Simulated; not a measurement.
ZnGa2Se4 (I-4, No. 82; cell taken from a computed entry), treated with HSE06+SOC (plane waves, PAW).

Settings: plane-wave cutoff 460 eV, 6×6×6 k mesh, Fermi–Dirac smearing 0.01 eV, PAW data made under PBE.

Cell (relaxed with PBEsol):

Ga₂ZnSe₄ is taken in the tetragonal space group I-4 (No. 82), Pearson symbol tI14. Lattice parameters: a = 5.507 Å, b = 5.507 Å, c = 10.857 Å, α = 90.00°, β = 90.00°, γ = 90.00°. Zn on 2b has 4 Se at 2.451 Å (tetrahedral). Ga1 on 2d is surrounded by 4 Se at 2.424 Å (tetrahedral). Ga2 on 2a is coordinated by 4 Se at 2.421 Å (tetrahedral). Se on 8g has 2 Ga at 2.421–2.424 Å and 1 Zn at 2.451 Å (trigonal pyramidal). (Neighbours: up to the widest gap in distance over summed covalent radii, below 1.35, at either atom; cation-cation and far metal-metal contacts left out.)
(The calculation used a cell of 7 atoms; values per cell refer to that cell.)

Question: What does this level give for the band gap?

Answer: 
- band gap = 2.39 eV (on the SCF k mesh) (direct)

Measured, for comparison: band gap 2.2 eV (temperature not stated, the source names no phase, not corrected to a static lattice; as tabulated in Kim et al. (2020), doi:10.1038/s41597-020-00723-8).

Note: cell and atoms aren't relaxed at this level (largest force component 0.19 eV/Å, pressure 1.3 GPa).

Computed values are for the static lattice.
